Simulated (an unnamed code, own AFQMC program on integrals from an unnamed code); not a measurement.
# C2H (doublet): quantum Monte Carlo beside coupled cluster as a free ligand, def2-TZVP

How near does AFQMC come to the top of the ladder for C2H (doublet)?

Program: unnamed code, Gaussian basis, and an in-house AFQMC program on its integrals; all values are calculated. Level of theory: def2-TZVP, frozen cores. These are calculated values, not measurements.

To be run: PBE (unrestricted); r2SCAN (unrestricted); PBE0 (unrestricted); B3LYP (unrestricted); CCSD(T) on UHF; wB97M-V (unrestricted); B2PLYP (unrestricted); CCSDT(Q) on UHF; Phaseless AFQMC, CISD trial on UHF; Phaseless AFQMC, single-determinant trial on UHF; Free-projection AFQMC, CISD trial on UHF.

## Step 1: The geometry

The geometry is a PBE0/def2-SVP stationary point (not a proven minimum).

3 atoms, charge 0, spin multiplicity 2.

Atoms are counted from 1 here; the program's logs count them from 0.

Bond lengths: C1–C2 1.212 Å, C1–H3 1.076 Å. Angles: C2–C1–H3 180.0°.

## Step 2: PBE (unrestricted)

Input file in.yaml:

```yaml
crystal:
  periodic: [false, false, false]
  atoms:
    - {symbol: C, position_ang: [-1.252344, -1.353001, -0.254538]}
    - {symbol: C, position_ang: [-0.436932, -0.471141, -0.091086]}
    - {symbol: H, position_ang: [-1.976344, -2.135928, -0.399867]}
basis:
  gaussian: {orbitals: def2-TZVP}
magnetization: {spin_polarized: true, initial_magnetization: 1}
hamiltonian: {xc: {name: PBE}}
output: {orbitals: {seedname: orbitals}}
```

Run with:

```console
$ dft run in.yaml --threads 1 --pin off --events-out ev --progress --plain --max-ram 5632MiB --backend cpu
```

What it wrote:

```text
Functional definition: PBE
  name "PBE"
  cite "Perdew, Burke & Ernzerhof, Phys. Rev. Lett. 77, 3865 (1996) doi:10.1103/PhysRevLett.77.3865"
  parent pbe
  parameter kappa = 0.804
  parameter beta = 0.06672455060314922
  exchange = pbe_x(kappa = kappa, mu = beta*pi^2/3)
  correlation = pbe_c(beta = beta)
404 factors; their error is unknown
mean field evaluation 1: about -2076.7848 eV, gradient 3.5e1 eV
mean field evaluation 2: about -2063.3176 eV, gradient 5.5e1 eV
mean field evaluation 4: about -2082.4034 eV, gradient 5.3e0 eV
mean field evaluation 8: about -2082.5533 eV, gradient 2.2e-1 eV
mean field evaluation 16: about -2082.5534 eV, gradient 6.3e-5 eV
mean field evaluation 32: about -2081.9865 eV, gradient 1.4e0 eV
mean field -2082.55342442 eV, -76.5324267422 hartree, gradient 1.6e-5 eV, S^2 0.772769; 5 other end points of the search recorded, 0 dependent functions left out
reference -2082.55345102 eV, -76.5324277194 hartree; 7, 6 occupied and 61, 62 virtual orbitals, 404 factors
Total energy: -2082.55345102 eV, -76.5324277194 hartree
```

It took 1.8 s on 1 thread of AMD EPYC 7R13 (Zen 3), shared host; peak memory 0.72 GiB.

From the report: ⟨S²⟩ of the determinant 0.773 (pure doublet: 0.75).

## Step 3: r2SCAN (unrestricted)

in.yaml, as its differences from that of step 2:

```diff
@@ -9,3 +9,2 @@
 magnetization: {spin_polarized: true, initial_magnetization: 1}
-hamiltonian: {xc: {name: PBE}}
-output: {orbitals: {seedname: orbitals}}
+hamiltonian: {xc: {name: r2SCAN}}
```

Same command.

What it wrote:

```text
Functional definition: r2SCAN
  name "r2SCAN"
  cite "Furness, Kaplan, Ning, Perdew & Sun, J. Phys. Chem. Lett. 11, 8208 (2020) doi:10.1021/acs.jpclett.0c02405"
  cite "Furness, Kaplan, Ning, Perdew & Sun, J. Phys. Chem. Lett. 11, 9248 (2020) doi:10.1021/acs.jpclett.0c03077"
  parent r2scan
  parameter k0 = 0.174
  parameter k1 = 0.065
  parameter a1 = 4.9479
  exchange = r2scan_x(k0 = k0, k1 = k1, a1 = a1)
  correlation = r2scan_c
404 factors; their error is unknown
mean field evaluation 1: about -2079.4040 eV, gradient 3.2e1 eV
mean field evaluation 2: about -2069.4531 eV, gradient 4.9e1 eV
mean field evaluation 4: about -2083.9736 eV, gradient 5.0e0 eV
mean field evaluation 8: about -2084.1228 eV, gradient 1.4e-1 eV
mean field evaluation 16: about -2084.1147 eV, gradient 3.3e-3 eV
mean field evaluation 32: about -2084.0565 eV, gradient 3.0e0 eV
mean field -2084.11465693 eV, -76.5898009784 hartree, gradient 7.7e-6 eV, S^2 0.804086; 2 other end points of the search recorded, 0 dependent functions left out
reference -2084.11466594 eV, -76.5898013096 hartree; 7, 6 occupied and 61, 62 virtual orbitals, 404 factors
Total energy: -2084.11466594 eV, -76.5898013096 hartree
```

Wall time 1.7 s (1 thread of AMD EPYC 7R13 (Zen 3), shared host); peak memory 0.72 GiB.

From the report: ⟨S²⟩ of the determinant 0.804 (pure doublet: 0.75).

## Step 4: PBE0 (unrestricted)

in.yaml, as its differences from that of step 3:

```diff
@@ -9,2 +9,3 @@
 magnetization: {spin_polarized: true, initial_magnetization: 1}
-hamiltonian: {xc: {name: r2SCAN}}
+hamiltonian: {xc: {name: PBE0}}
+output: {orbitals: {seedname: orbitals}}
```

The command is unchanged.

What it wrote:

```text
Functional definition: PBE0
  name "PBE0"
  cite "Adamo & Barone, J. Chem. Phys. 110, 6158 (1999) doi:10.1063/1.478522"
  cite "Perdew, Burke & Ernzerhof, Phys. Rev. Lett. 77, 3865 (1996) doi:10.1103/PhysRevLett.77.3865"
  parent pbe
  parameter a = 0.25
  parameter kappa = 0.804
  parameter beta = 0.06672455060314922
  exchange = (1 - a)*pbe_x(kappa = kappa, mu = beta*pi^2/3) + a*exact_x
  correlation = pbe_c(beta = beta)
404 factors; their error is unknown
mean field evaluation 1: about -2079.0529 eV, gradient 2.8e1 eV
mean field evaluation 2: about -2076.6894 eV, gradient 3.4e1 eV
mean field evaluation 4: about -2082.6183 eV, gradient 1.2e0 eV
mean field evaluation 8: about -2082.6461 eV, gradient 2.0e-1 eV
mean field evaluation 16: about -2082.6462 eV, gradient 1.4e-5 eV
mean field -2082.64624580 eV, -76.5358378648 hartree, gradient 1.4e-5 eV, S^2 0.789156; 2 other end points of the search recorded, 0 dependent functions left out
reference -2082.64626596 eV, -76.5358386059 hartree; 7, 6 occupied and 61, 62 virtual orbitals, 404 factors
Total energy: -2082.64626596 eV, -76.5358386059 hartree
```

It took 0.73 s on 1 thread of AMD EPYC 7R13 (Zen 3), shared host; peak memory 0.72 GiB.

From the report: ⟨S²⟩ of the determinant 0.789 (pure doublet: 0.75).

## Step 5: B3LYP (unrestricted)

in.yaml, as its differences from that of step 4:

```diff
@@ -9,3 +9,2 @@
 magnetization: {spin_polarized: true, initial_magnetization: 1}
-hamiltonian: {xc: {name: PBE0}}
-output: {orbitals: {seedname: orbitals}}
+hamiltonian: {xc: {name: B3LYP}}
```

The command is unchanged.

What it wrote, shortened:

```text
Functional definition: B3LYP
  name "B3LYP"
  cite "Stephens, Devlin, Chabalowski & Frisch, J. Phys. Chem. 98, 11623 (1994) doi:10.1021/j100096a001"
  cite "Becke, Phys. Rev. A 38, 3098 (1988) doi:10.1103/PhysRevA.38.3098"
  cite "Lee, Yang & Parr, Phys. Rev. B 37, 785 (1988) doi:10.1103/PhysRevB.37.785"
  cite "Vosko, Wilk & Nusair, Can. J. Phys. 58, 1200 (1980) doi:10.1139/p80-159"
[...]
404 factors; their error is unknown
[...]
mean field -2085.44700365 eV, -76.6387638175 hartree, gradient 1.1e-5 eV, S^2 0.773672; 4 other end points of the search recorded, 0 dependent functions left out
reference -2085.44718019 eV, -76.6387703052 hartree; 7, 6 occupied and 61, 62 virtual orbitals, 404 factors
Total energy: -2085.44718019 eV, -76.6387703052 hartree
```

Wall time 1.6 s (1 thread of AMD EPYC 7R13 (Zen 3), shared host); peak memory 0.72 GiB.

From the report: ⟨S²⟩ of the determinant 0.774 (pure doublet: 0.75).

## Step 6: CCSD(T) on UHF

in.yaml, as its differences from that of step 5:

```diff
@@ -9,2 +9,2 @@
 magnetization: {spin_polarized: true, initial_magnetization: 1}
-hamiltonian: {xc: {name: B3LYP}}
+correlation: {method: ccsd_t, electrons: outside_noble_gas, hamiltonian_folder: ham}
```

Run with:

```console
$ dft run in.yaml --threads 1 --pin off --events-out ev --progress --plain --max-ram 16896MiB --backend cuda --devices 0, --max-vram 18GiB
```

What it wrote, shortened:

```text
Functional definition: HF
  name "HF"
  cite "Fock, Z. Phys. 61, 126 (1930) doi:10.1007/BF01340294"
  parent pbe
[...]
442 factors; integrals over basis functions are off by at most 1.1e-3 eV
[...]
mean field -2072.94643986 eV, -76.1793765715 hartree, gradient 1.8e-6 eV, S^2 1.149326; 8 other end points of the search recorded, 0 dependent functions left out
determinant -2072.94643986 eV, -76.1793765715 hartree, with singles and doubles -2080.37666577 eV, -76.4524323372 hartree
determinant -2072.53675503 eV, -76.1643209316 hartree, with singles and doubles -2079.89722776 eV, -76.4348133150 hartree
determinant -2072.53671991 eV, -76.1643196409 hartree, with singles and doubles -2079.89730784 eV, -76.4348162582 hartree
determinant -2072.52928075 eV, -76.1640462568 hartree, with singles and doubles -2079.86256695 eV, -76.4335395538 hartree
[...]
determinant -2072.53671991 eV, -76.1643196409 hartree, with singles and doubles -2079.78273191 eV, -76.4306056703 hartree
determinant -2072.52928075 eV, -76.1640462568 hartree, with singles and doubles -2079.78594764 eV, -76.4307238461 hartree
determinant -2072.43136535 eV, -76.1604479323 hartree, with singles and doubles -2080.34994804 eV, -76.4514504788 hartree
determinant -2072.43132259 eV, -76.1604463608 hartree, with singles and doubles -2080.34995889 eV, -76.4514508772 hartree
2 core orbitals not correlated: weight in the atoms' cores, before any rotation towards them, 1.000 or more for the frozen orbitals, at most 0.000 for the correlated occupied ones
reference -2072.94643986 eV, -76.1793765715 hartree; 5, 4 occupied and 61, 62 virtual orbitals, 442 factors
second order -6.45265099 eV of doubles, -0.00000000 eV of singles
cycle   1  -7.41943188 eV  change    6.9e-7 eV  update   1.2e-6
perturbative correction -0.39671446 eV, -0.0145789876 hartree
Total energy: -2080.76258621 eV, -76.4666146516 hartree
```

Wall time 8 s (1 × NVIDIA H100 80GB HBM3 with 1 thread of AMD EPYC 7R13 (Zen 3), shared host); peak host memory 0.83 GiB.

From the report: ⟨S²⟩ of the determinant 1.149 (pure doublet: 0.75); correlation -7.8161 eV; T1 0.065; largest double amplitude 0.08.

This run also writes the integrals to the folder ham.

## Step 7: wB97M-V (unrestricted)

in.yaml, as its differences from that of step 6:

```diff
@@ -9,2 +9,3 @@
 magnetization: {spin_polarized: true, initial_magnetization: 1}
-correlation: {method: ccsd_t, electrons: outside_noble_gas, hamiltonian_folder: ham}
+hamiltonian: {xc: {name: wB97M-V}}
+output: {orbitals: {seedname: orbitals}}
```

Run with:

```console
$ dft run in.yaml --threads 1 --pin off --events-out ev --progress --plain --max-ram 5632MiB --backend cpu
```

What it wrote, shortened:

```text
Functional definition: wB97M-V
  name "wB97M-V"
  cite "Mardirossian & Head-Gordon, J. Chem. Phys. 144, 214110 (2016) doi:10.1063/1.4952647"
  cite "Becke, J. Chem. Phys. 107, 8554 (1997) doi:10.1063/1.475007"
  cite "Vydrov & Van Voorhis, J. Chem. Phys. 133, 244103 (2010) doi:10.1063/1.3521275"
  # Of w^i u^j: cxij and so on, Table III.
[...]
  gx(w, u) = 1 - cx + cx01*u + cx10*w
  gss(w, u) = css00 + css04*u^4 + css10*w + css20*w^2 + css43*w^4*u^3
  gos(w, u) = cos00 + cos10*w + (cos20 + cos21*u)*w^2 + (cos60 + cos61*u)*w^6
[...]
      + integral(e_c_pw_mod_opposite_spin*gos(b97_w_opposite, b97_u_opposite)) + vv10(b, c)
404 factors; their error is unknown
99 factors; integrals over basis functions are off by at most 2.2e-5 eV
[...]
mean field -2084.48254973 eV, -76.6033207896 hartree, gradient 1.7e-5 eV, S^2 0.776896; 4 other end points of the search recorded, 0 dependent functions left out
reference -2084.48257982 eV, -76.6033218954 hartree; 7, 6 occupied and 61, 62 virtual orbitals, 404 factors
Total energy: -2084.48257982 eV, -76.6033218954 hartree
```

It took 4.9 s on 1 thread of AMD EPYC 7R13 (Zen 3), shared host; peak memory 0.72 GiB.

From the report: ⟨S²⟩ of the determinant 0.777 (pure doublet: 0.75).

## Step 8: B2PLYP (unrestricted)

in.yaml, as its differences from that of step 7:

```diff
@@ -9,3 +9,3 @@
 magnetization: {spin_polarized: true, initial_magnetization: 1}
-hamiltonian: {xc: {name: wB97M-V}}
-output: {orbitals: {seedname: orbitals}}
+hamiltonian: {xc: {name: B2PLYP}}
+correlation: {electrons: outside_noble_gas}
```

The command is unchanged.

What it wrote, shortened:

```text
Functional definition: B2PLYP
  name "B2PLYP"
  cite "Grimme, J. Chem. Phys. 124, 034108 (2006) doi:10.1063/1.2148954"
  cite "Becke, Phys. Rev. A 38, 3098 (1988) doi:10.1103/PhysRevA.38.3098"
  cite "Lee, Yang & Parr, Phys. Rev. B 37, 785 (1988) doi:10.1103/PhysRevB.37.785"
[...]
442 factors; integrals over basis functions are off by at most 1.1e-3 eV
[...]
mean field -2081.10735894 eV, -76.4792848158 hartree, gradient 6.3e-6 eV, S^2 0.818621; 2 other end points of the search recorded, 0 dependent functions left out
2 core orbitals not correlated: weight in the atoms' cores, before any rotation towards them, 1.000 or more for the frozen orbitals, at most 0.000 for the correlated occupied ones
reference -2081.10747139 eV, -76.4792889483 hartree; 5, 4 occupied and 61, 62 virtual orbitals, 442 factors
second order -9.05332715 eV of doubles, -0.00000000 eV of singles
Total energy: -2083.55186972 eV, -76.5691189301 hartree
```

It took 1.2 s on 1 thread of AMD EPYC 7R13 (Zen 3), shared host; peak memory 0.72 GiB.

From the report: ⟨S²⟩ of the determinant 0.819 (pure doublet: 0.75).

(Part 1 of 2 ends here.)
